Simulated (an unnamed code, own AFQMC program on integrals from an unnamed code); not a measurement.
# C2H6N (doublet): quantum Monte Carlo beside coupled cluster as a fragment species, def2-TZVP

How near does AFQMC come to the top of the ladder for C2H6N (doublet)?

Method: def2-TZVP, frozen cores; program: unnamed code, Gaussian basis, and an in-house AFQMC program on its integrals; all values are calculated.

Plan: PBE (unrestricted); CCSD(T) on UHF; r2SCAN (unrestricted); PBE0 (unrestricted); CCSD(T) on UHF; B3LYP (unrestricted); wB97M-V (unrestricted); B2PLYP (unrestricted); CCSD(T) on UHF; Phaseless AFQMC, CISD trial on UHF.

**1. The system**

The geometry is a PBE0/def2-SVP stationary point (not a proven minimum).

9 atoms, charge 0, spin multiplicity 2.

Atoms are counted from 1 here; the program's logs count them from 0.

Bond lengths: C1–N2 1.425 Å, C1–H4 1.100 Å, C1–H5 1.111 Å, C1–H6 1.111 Å, N2–C3 1.425 Å, C3–H7 1.111 Å, C3–H8 1.100 Å, C3–H9 1.111 Å. Angles: N2–C1–H4 111.2°, N2–C1–H5 111.7°, N2–C1–H6 111.6°, H4–C1–H5 108.3°, H4–C1–H6 108.2°, H5–C1–H6 105.6°, C1–N2–C3 112.6°, N2–C3–H7 111.5°, N2–C3–H8 111.2°, N2–C3–H9 111.9°, H7–C3–H8 108.1°, H7–C3–H9 105.6°, H8–C3–H9 108.4°.

**2. PBE (unrestricted)**

Contents of in.yaml:

```yaml
crystal:
  periodic: [false, false, false]
  atoms:
    - {symbol: C, position_ang: [-0.543847, 1.015794, -0.600429]}
    - {symbol: N, position_ang: [0.248934, -0.140580, -0.347906]}
    - {symbol: C, position_ang: [0.949774, -0.063061, 0.889958]}
    - {symbol: H, position_ang: [-1.081763, 0.927632, -1.556210]}
    - {symbol: H, position_ang: [-1.289281, 1.187246, 0.204754]}
    - {symbol: H, position_ang: [0.076274, 1.936577, -0.635251]}
    - {symbol: H, position_ang: [1.647167, 0.801194, 0.908450]}
    - {symbol: H, position_ang: [1.533062, -0.977680, 1.074069]}
    - {symbol: H, position_ang: [0.260150, 0.090348, 1.746826]}
basis:
  gaussian: {orbitals: def2-TZVP}
magnetization: {spin_polarized: true, initial_magnetization: 1}
hamiltonian: {xc: {name: PBE}}
output: {orbitals: {seedname: orbitals}}
```

On the command line:

```sh
$ dft run in.yaml --threads 1 --pin off --events-out ev --progress --plain --max-ram 5632MiB --backend cpu
```

The log of the run:

```text
Functional definition: PBE
  name "PBE"
  cite "Perdew, Burke & Ernzerhof, Phys. Rev. Lett. 77, 3865 (1996) doi:10.1103/PhysRevLett.77.3865"
  parent pbe
  parameter kappa = 0.804
  parameter beta = 0.06672455060314922
  exchange = pbe_x(kappa = kappa, mu = beta*pi^2/3)
  correlation = pbe_c(beta = beta)
779 factors; their error is unknown
mean field evaluation 1: about -3646.4845 eV, gradient 4.6e1 eV
mean field evaluation 2: about -3630.3935 eV, gradient 7.0e1 eV
mean field evaluation 4: about -3656.3570 eV, gradient 6.4e0 eV
mean field evaluation 8: about -3656.5170 eV, gradient 4.3e-2 eV
mean field evaluation 16: about -3656.4898 eV, gradient 9.6e-5 eV
mean field -3656.48981522 eV, -134.3735222514 hartree, gradient 7.6e-6 eV, S^2 0.753142; 0 other end points of the search recorded, 0 dependent functions left out
reference -3656.48985193 eV, -134.3735236004 hartree; 13, 12 occupied and 116, 117 virtual orbitals, 779 factors
Total energy: -3656.48985193 eV, -134.3735236004 hartree
```

It took 2.7 s on 1 thread of AMD EPYC 7R13 (Zen 3), shared host; peak memory 4.5 GiB.

From the report: ⟨S²⟩ of the determinant 0.753 (pure doublet: 0.75).

**3. CCSD(T) on UHF**

Changes to in.yaml since step 2:

```diff
@@ -15,3 +15,2 @@
 magnetization: {spin_polarized: true, initial_magnetization: 1}
-hamiltonian: {xc: {name: PBE}}
-output: {orbitals: {seedname: orbitals}}
+correlation: {method: ccsd_t, electrons: outside_noble_gas, hamiltonian_folder: ham}
```

On the command line:

```sh
$ dft run in.yaml --threads 1 --pin off --events-out ev --progress --plain --max-ram 16896MiB --backend cuda --devices 0, --max-vram 18GiB
```

The log of the run, cut to the lines that bear on the results:

```text
Functional definition: HF
  name "HF"
  cite "Fock, Z. Phys. 61, 126 (1930) doi:10.1007/BF01340294"
  parent pbe
[...]
893 factors; integrals over basis functions are off by at most 1.2e-3 eV
[...]
mean field -3637.57547371 eV, -133.6784330216 hartree, gradient 3.3e-6 eV, S^2 0.763580; 1 other end points of the search recorded, 0 dependent functions left out
determinant -3637.57547371 eV, -133.6784330216 hartree, with singles and doubles -3652.77888280 eV, -134.2371480004 hartree
determinant -3635.58425414 eV, -133.6052570522 hartree, with singles and doubles -3650.81960720 eV, -134.1651459501 hartree
3 core orbitals not correlated: weight in the atoms' cores, before any rotation towards them, 1.000 or more for the frozen orbitals, at most 0.000 for the correlated occupied ones
reference -3637.57547371 eV, -133.6784330216 hartree; 10, 9 occupied and 116, 117 virtual orbitals, 893 factors
second order -13.90505783 eV of doubles, -0.00000000 eV of singles
cycle   1  -15.05660958 eV  change    -1.1e0 eV  update   2.2e-2
[...]
cycle   9  -15.08806173 eV  change    6.1e-6 eV  update   5.6e-6
perturbative correction -0.54199231 eV, -0.0199178499 hartree
Total energy: -3653.20552775 eV, -134.2528269130 hartree
```

Wall time 6 s (1 × NVIDIA H100 80GB HBM3 with 1 thread of AMD EPYC 7R13 (Zen 3), shared host); peak host memory 4.5 GiB.

From the report: ⟨S²⟩ of the determinant 0.764 (pure doublet: 0.75); correlation -15.6301 eV; T1 0.014; largest double amplitude 0.02.

This run also writes the integrals to the folder ham.

**4. r2SCAN (unrestricted)**

Changes to in.yaml since step 3:

```diff
@@ -15,2 +15,2 @@
 magnetization: {spin_polarized: true, initial_magnetization: 1}
-correlation: {method: ccsd_t, electrons: outside_noble_gas, hamiltonian_folder: ham}
+hamiltonian: {xc: {name: r2SCAN}}
```

On the command line:

```sh
$ dft run in.yaml --threads 1 --pin off --events-out ev --progress --plain --max-ram 5632MiB --backend cpu
```

The log of the run:

```text
Functional definition: r2SCAN
  name "r2SCAN"
  cite "Furness, Kaplan, Ning, Perdew & Sun, J. Phys. Chem. Lett. 11, 8208 (2020) doi:10.1021/acs.jpclett.0c02405"
  cite "Furness, Kaplan, Ning, Perdew & Sun, J. Phys. Chem. Lett. 11, 9248 (2020) doi:10.1021/acs.jpclett.0c03077"
  parent r2scan
  parameter k0 = 0.174
  parameter k1 = 0.065
  parameter a1 = 4.9479
  exchange = r2scan_x(k0 = k0, k1 = k1, a1 = a1)
  correlation = r2scan_c
779 factors; their error is unknown
mean field evaluation 1: about -3651.1250 eV, gradient 4.1e1 eV
mean field evaluation 2: about -3645.2871 eV, gradient 5.2e1 eV
mean field evaluation 4: about -3659.1941 eV, gradient 3.8e0 eV
mean field evaluation 8: about -3659.2591 eV, gradient 4.1e-2 eV
mean field evaluation 16: about -3659.2310 eV, gradient 1.2e-4 eV
mean field -3659.23101854 eV, -134.4742596154 hartree, gradient 4.8e-5 eV, S^2 0.756569; 0 other end points of the search recorded, 0 dependent functions left out
reference -3659.23103033 eV, -134.4742600489 hartree; 13, 12 occupied and 116, 117 virtual orbitals, 779 factors
Total energy: -3659.23103033 eV, -134.4742600489 hartree
```

Wall time 4.4 s (1 thread of AMD EPYC 7R13 (Zen 3), shared host); peak memory 4.5 GiB.

From the report: ⟨S²⟩ of the determinant 0.757 (pure doublet: 0.75).

**5. PBE0 (unrestricted)**

Changes to in.yaml since step 4:

```diff
@@ -15,2 +15,3 @@
 magnetization: {spin_polarized: true, initial_magnetization: 1}
-hamiltonian: {xc: {name: r2SCAN}}
+hamiltonian: {xc: {name: PBE0}}
+output: {orbitals: {seedname: orbitals}}
```

The command is unchanged.

The log of the run:

```text
Functional definition: PBE0
  name "PBE0"
  cite "Adamo & Barone, J. Chem. Phys. 110, 6158 (1999) doi:10.1063/1.478522"
  cite "Perdew, Burke & Ernzerhof, Phys. Rev. Lett. 77, 3865 (1996) doi:10.1103/PhysRevLett.77.3865"
  parent pbe
  parameter a = 0.25
  parameter kappa = 0.804
  parameter beta = 0.06672455060314922
  exchange = (1 - a)*pbe_x(kappa = kappa, mu = beta*pi^2/3) + a*exact_x
  correlation = pbe_c(beta = beta)
779 factors; their error is unknown
mean field evaluation 1: about -3651.0001 eV, gradient 3.5e1 eV
mean field evaluation 2: about -3649.3911 eV, gradient 3.9e1 eV
mean field evaluation 4: about -3656.9693 eV, gradient 2.3e0 eV
mean field evaluation 8: about -3656.9835 eV, gradient 4.1e-2 eV
mean field evaluation 16: about -3656.9836 eV, gradient 2.2e-5 eV
mean field -3656.98355655 eV, -134.3916669107 hartree, gradient 2.2e-5 eV, S^2 0.754975; 0 other end points of the search recorded, 0 dependent functions left out
reference -3656.98358310 eV, -134.3916678864 hartree; 13, 12 occupied and 116, 117 virtual orbitals, 779 factors
Total energy: -3656.98358310 eV, -134.3916678864 hartree
```

It took 2.8 s on 1 thread of AMD EPYC 7R13 (Zen 3), shared host; peak memory 4.5 GiB.

From the report: ⟨S²⟩ of the determinant 0.755 (pure doublet: 0.75).

**6. CCSD(T) on UHF**

Changes to in.yaml since step 5:

```diff
@@ -13,5 +13,4 @@
 basis:
-  gaussian: {orbitals: def2-TZVP}
+  gaussian: {orbitals: def2-TZVPP}
 magnetization: {spin_polarized: true, initial_magnetization: 1}
-hamiltonian: {xc: {name: PBE0}}
-output: {orbitals: {seedname: orbitals}}
+correlation: {method: ccsd_t, electrons: outside_noble_gas}
```

On the command line:

```sh
$ dft run in.yaml --threads 1 --pin off --events-out ev --progress --plain --max-ram 16896MiB --backend cuda --devices 0, --max-vram 18GiB
```

The log of the run, cut to the lines that bear on the results:

```text
Functional definition: HF
  name "HF"
  cite "Fock, Z. Phys. 61, 126 (1930) doi:10.1007/BF01340294"
  parent pbe
[...]
1033 factors; integrals over basis functions are off by at most 1.0e-3 eV
[...]
mean field -3637.63139164 eV, -133.6804879678 hartree, gradient 3.4e-6 eV, S^2 0.763616; 1 other end points of the search recorded, 0 dependent functions left out
determinant -3637.63139164 eV, -133.6804879678 hartree, with singles and doubles -3653.28838943 eV, -134.2558720236 hartree
determinant -3635.63953329 eV, -133.6072885234 hartree, with singles and doubles -3651.33414758 eV, -134.1840549603 hartree
3 core orbitals not correlated: weight in the atoms' cores, before any rotation towards them, 1.000 or more for the frozen orbitals, at most 0.000 for the correlated occupied ones
reference -3637.63139164 eV, -133.6804879678 hartree; 10, 9 occupied and 164, 165 virtual orbitals, 1033 factors
second order -14.34217206 eV of doubles, -0.00000000 eV of singles
cycle   1  -15.42907676 eV  change    -1.2e0 eV  update   2.2e-2
[...]
cycle   9  -15.45796699 eV  change    4.4e-6 eV  update   5.7e-6
perturbative correction -0.56600880 eV, -0.0208004399 hartree
Total energy: -3653.65536743 eV, -134.2693582166 hartree
```

Run time: 6 s. Hardware: 1 × NVIDIA H100 80GB HBM3 with 1 thread of AMD EPYC 7R13 (Zen 3), shared host; peak host memory 4.5 GiB.

From the report: ⟨S²⟩ of the determinant 0.764 (pure doublet: 0.75); correlation -16.0240 eV; T1 0.014; largest double amplitude 0.02.

**7. B3LYP (unrestricted)**

Changes to in.yaml since step 6:

```diff
@@ -13,4 +13,4 @@
 basis:
-  gaussian: {orbitals: def2-TZVPP}
+  gaussian: {orbitals: def2-TZVP}
 magnetization: {spin_polarized: true, initial_magnetization: 1}
-correlation: {method: ccsd_t, electrons: outside_noble_gas}
+hamiltonian: {xc: {name: B3LYP}}
```

On the command line:

```sh
$ dft run in.yaml --threads 1 --pin off --events-out ev --progress --plain --max-ram 5632MiB --backend cpu
```

The log of the run, cut to the lines that bear on the results:

```text
Functional definition: B3LYP
  name "B3LYP"
  cite "Stephens, Devlin, Chabalowski & Frisch, J. Phys. Chem. 98, 11623 (1994) doi:10.1021/j100096a001"
  cite "Becke, Phys. Rev. A 38, 3098 (1988) doi:10.1103/PhysRevA.38.3098"
  cite "Lee, Yang & Parr, Phys. Rev. B 37, 785 (1988) doi:10.1103/PhysRevB.37.785"
  cite "Vosko, Wilk & Nusair, Can. J. Phys. 58, 1200 (1980) doi:10.1139/p80-159"
[...]
779 factors; their error is unknown
[...]
mean field -3661.67001061 eV, -134.5638909208 hartree, gradient 1.6e-5 eV, S^2 0.754256; 0 other end points of the search recorded, 0 dependent functions left out
reference -3661.67024731 eV, -134.5638996192 hartree; 13, 12 occupied and 116, 117 virtual orbitals, 779 factors
Total energy: -3661.67024731 eV, -134.5638996192 hartree
```

Wall time 2.8 s (1 thread of AMD EPYC 7R13 (Zen 3), shared host); peak memory 4.5 GiB.

From the report: ⟨S²⟩ of the determinant 0.754 (pure doublet: 0.75).

**8. wB97M-V (unrestricted)**

Changes to in.yaml since step 7:

```diff
@@ -15,2 +15,3 @@
 magnetization: {spin_polarized: true, initial_magnetization: 1}
-hamiltonian: {xc: {name: B3LYP}}
+hamiltonian: {xc: {name: wB97M-V}}
+output: {orbitals: {seedname: orbitals}}
```

Launched as before.

The log of the run, cut to the lines that bear on the results:

```text
Functional definition: wB97M-V
  name "wB97M-V"
  cite "Mardirossian & Head-Gordon, J. Chem. Phys. 144, 214110 (2016) doi:10.1063/1.4952647"
  cite "Becke, J. Chem. Phys. 107, 8554 (1997) doi:10.1063/1.475007"
  cite "Vydrov & Van Voorhis, J. Chem. Phys. 133, 244103 (2010) doi:10.1063/1.3521275"
  # Of w^i u^j: cxij and so on, Table III.
[...]
  gx(w, u) = 1 - cx + cx01*u + cx10*w
  gss(w, u) = css00 + css04*u^4 + css10*w + css20*w^2 + css43*w^4*u^3
  gos(w, u) = cos00 + cos10*w + (cos20 + cos21*u)*w^2 + (cos60 + cos61*u)*w^6
[...]
      + integral(e_c_pw_mod_opposite_spin*gos(b97_w_opposite, b97_u_opposite)) + vv10(b, c)
779 factors; their error is unknown
234 factors; integrals over basis functions are off by at most 9.1e-6 eV
[...]
mean field -3659.32037176 eV, -134.4775432859 hartree, gradient 6.3e-5 eV, S^2 0.753928; 0 other end points of the search recorded, 0 dependent functions left out
reference -3659.32041351 eV, -134.4775448199 hartree; 13, 12 occupied and 116, 117 virtual orbitals, 779 factors
Total energy: -3659.32041351 eV, -134.4775448199 hartree
```

It took 10 s on 1 thread of AMD EPYC 7R13 (Zen 3), shared host; peak memory 4.5 GiB.

From the report: ⟨S²⟩ of the determinant 0.754 (pure doublet: 0.75).

**9. B2PLYP (unrestricted)**

Changes to in.yaml since step 8:

```diff
@@ -15,3 +15,3 @@
 magnetization: {spin_polarized: true, initial_magnetization: 1}
-hamiltonian: {xc: {name: wB97M-V}}
-output: {orbitals: {seedname: orbitals}}
+hamiltonian: {xc: {name: B2PLYP}}
+correlation: {electrons: outside_noble_gas}
```

The command is unchanged.

The log of the run, cut to the lines that bear on the results:

```text
Functional definition: B2PLYP
  name "B2PLYP"
  cite "Grimme, J. Chem. Phys. 124, 034108 (2006) doi:10.1063/1.2148954"
  cite "Becke, Phys. Rev. A 38, 3098 (1988) doi:10.1103/PhysRevA.38.3098"
  cite "Lee, Yang & Parr, Phys. Rev. B 37, 785 (1988) doi:10.1103/PhysRevB.37.785"
[...]
893 factors; integrals over basis functions are off by at most 1.2e-3 eV
[...]
mean field -3653.33939458 eV, -134.2577464284 hartree, gradient 2.9e-6 eV, S^2 0.757416; 0 other end points of the search recorded, 0 dependent functions left out
3 core orbitals not correlated: weight in the atoms' cores, before any rotation towards them, 1.000 or more for the frozen orbitals, at most 0.000 for the correlated occupied ones
reference -3653.33954183 eV, -134.2577518399 hartree; 10, 9 occupied and 116, 117 virtual orbitals, 893 factors
second order -16.92868173 eV of doubles, -0.00000000 eV of singles
Total energy: -3657.91028590 eV, -134.4257235862 hartree
```

Wall time 4.5 s (1 thread of AMD EPYC 7R13 (Zen 3), shared host); peak memory 4.5 GiB.

From the report: ⟨S²⟩ of the determinant 0.757 (pure doublet: 0.75).

**10. CCSD(T) on UHF**

Changes to in.yaml since step 9:

```diff
@@ -13,5 +13,4 @@
 basis:
-  gaussian: {orbitals: def2-TZVP}
+  gaussian: {orbitals: "def2-QZVPP.json"}
 magnetization: {spin_polarized: true, initial_magnetization: 1}
-hamiltonian: {xc: {name: B2PLYP}}
-correlation: {electrons: outside_noble_gas}
+correlation: {method: ccsd_t, electrons: outside_noble_gas}
```

On the command line:

```sh
$ dft run in.yaml --threads 1 --pin off --events-out ev --progress --plain --max-ram 16896MiB --backend cuda --devices 0, --max-vram 18GiB
```

The log of the run, cut to the lines that bear on the results:

```text
Functional definition: HF
  name "HF"
  cite "Fock, Z. Phys. 61, 126 (1930) doi:10.1007/BF01340294"
  parent pbe
[...]
2086 factors; integrals over basis functions are off by at most 9.2e-4 eV
[...]
mean field -3637.81205240 eV, -133.6871271279 hartree, gradient 1.3e-6 eV, S^2 0.764006; 1 other end points of the search recorded, 0 dependent functions left out
determinant -3637.81205240 eV, -133.6871271279 hartree, with singles and doubles -3654.45323928 eV, -134.2986794661 hartree
determinant -3635.82531958 eV, -133.6141160438 hartree, with singles and doubles -3652.50870822 eV, -134.2272192676 hartree
3 core orbitals not correlated: weight in the atoms' cores, before any rotation towards them, 1.000 or more for the frozen orbitals, at most 0.000 for the correlated occupied ones
reference -3637.81205240 eV, -133.6871271279 hartree; 10, 9 occupied and 338, 339 virtual orbitals, 2086 factors
second order -15.30899049 eV of doubles, -0.00000000 eV of singles
cycle   1  -16.19907135 eV  change    -1.7e0 eV  update   2.6e-2
[...]
cycle   9  -16.25107290 eV  change    7.1e-6 eV  update   8.5e-6
perturbative correction -0.62933859 eV, -0.0231277665 hartree
Total energy: -3654.69246389 eV, -134.3074708083 hartree
```

Run time: 29 s. Hardware: 1 × NVIDIA H100 80GB HBM3 with 1 thread of AMD EPYC 7R13 (Zen 3), shared host; peak host memory 4.5 GiB.

From the report: ⟨S²⟩ of the determinant 0.764 (pure doublet: 0.75); correlation -16.8804 eV; T1 0.014; largest double amplitude 0.02.

**11. Phaseless AFQMC, CISD trial on UHF**

It reads the integrals that the CCSD(T) run on this determinant wrote.

On the command line:

```sh
$ afqmc ham --method phaseless --trial cisd --walkers 700 --populations 10 --least-time 60 --time-step 0.005 --steps-per-block 50 --equilibration-blocks 28 --max-blocks 4000 --target-error 0.00026 --factor-cut 1e-05 --start spin_pure --seed 687 --release-times 0.24,0.51,0.99,1.5 --release-step 0.03 --release-every 4 --taylor-order 6
```

The log of the run:

```text
orbitals 126  electrons 10 9  factors 893 of 893
reference energy -133.67843302 Eh
CCSD correlation -0.55447625 Eh in 12 cycles, weight of the determinant in the CISD state 0.8342
energy of the start -134.231918 Eh
 block  time / (1/Eh)  mean weight  energy / Eh
     1     0.250  0.9986  -134.221027
     2     0.500  1.0006  -134.232113
     3     0.750  0.9992  -134.237480
     4     1.000  0.9994  -134.241793
     5     1.250  0.9998  -134.246073
     6     1.500  0.9994  -134.248565
     7     1.750  0.9988  -134.252399
     8     2.000  0.9990  -134.251805
     9     2.250  0.9992  -134.251461
    10     2.500  0.9993  -134.252770
    11     2.750  1.0011  -134.251239
    16     4.000  0.9998  -134.253655
    21     5.250  1.0002  -134.254370
    26     6.500  1.0010  -134.254532
    31     7.750  1.0000  -134.255859
    36     9.000  0.9999  -134.255720
    41    10.250  1.0008  -134.250524
    46    11.500  0.9996  -134.252967
    51    12.750  0.9992  -134.252055
    56    14.000  1.0001  -134.253538
    61    15.250  0.9989  -134.255393
    66    16.500  1.0003  -134.254884
    71    17.750  0.9994  -134.256049
    76    19.000  0.9995  -134.253844
    81    20.250  0.9998  -134.252104
    86    21.500  1.0005  -134.251560
    91    22.750  1.0003  -134.251278
    96    24.000  1.0010  -134.252512
   101    25.250  0.9994  -134.253067
   106    26.500  0.9992  -134.251335
   111    27.750  1.0003  -134.253156
   116    29.000  1.0014  -134.251502
   121    30.250  1.0009  -134.252413
   126    31.500  1.0001  -134.258622
   131    32.750  1.0001  -134.253724
   136    34.000  0.9990  -134.254232
   141    35.250  1.0003  -134.254250
   146    36.500  1.0011  -134.252624
   151    37.750  1.0003  -134.253779
   156    39.000  1.0002  -134.252651
   161    40.250  0.9997  -134.257503
   166    41.500  1.0008  -134.257477
   171    42.750  0.9995  -134.253650
   176    44.000  1.0012  -134.254054
   181    45.250  0.9997  -134.252060
   186    46.500  0.9995  -134.254718
   191    47.750  0.9994  -134.250771
   196    49.000  0.9998  -134.256768
error from the spread of 10 populations
released: time / (1/Eh)  energy / Eh  error  mean overlap
  0.24  -134.254179  0.000456  0.9948
  0.51  -134.254587  0.000265  0.9841
  0.99  -134.254707  0.000416  0.9796
  1.50  -134.254897  0.000359  0.9784
energy -134.253890 +/- 0.000198 Eh
```

Energy -3653.2345 ± 0.0054 eV. Caveats: constraint bias not in the error.

**12. AFQMC on the ladder**

On the UHF determinant, counted from CCSD(T) (a yardstick, not exact):

```
                                               level  energy (eV)  from CCSD(T) (kcal/mol)  statistical error (kcal/mol)
                                                  HF   -3637.5755                  +360.44                                       
                                                 MP2   -3651.4805                   +39.78                                       
                                                CCSD   -3652.6635                   +12.50                                       
                                             CCSD(T)   -3653.2055                     0.00                                       
Phaseless AFQMC, CISD trial, step 0.005, 700 walkers   -3653.2345                    -0.67                          0.12
```

The functionals' totals stand on their own zeros and serve differences with other points: PBE -3656.490 eV; r2SCAN -3659.231 eV; PBE0 -3656.984 eV; B3LYP -3661.670 eV; wB97M-V -3659.320 eV; B2PLYP -3657.910 eV.

**13. Outcome**

| quantity | value |
| --- | --- |
| Phaseless AFQMC, CISD trial on UHF from CCSD(T) | -0.67 ± 0.12 kcal/mol |

**Reading.** On UHF the phaseless walk with the CISD trial lies -0.67 kcal/mol from CCSD(T), 5 times its error bar. Error bars are statistical and leave out the constraint, the time step and what remains of the start.
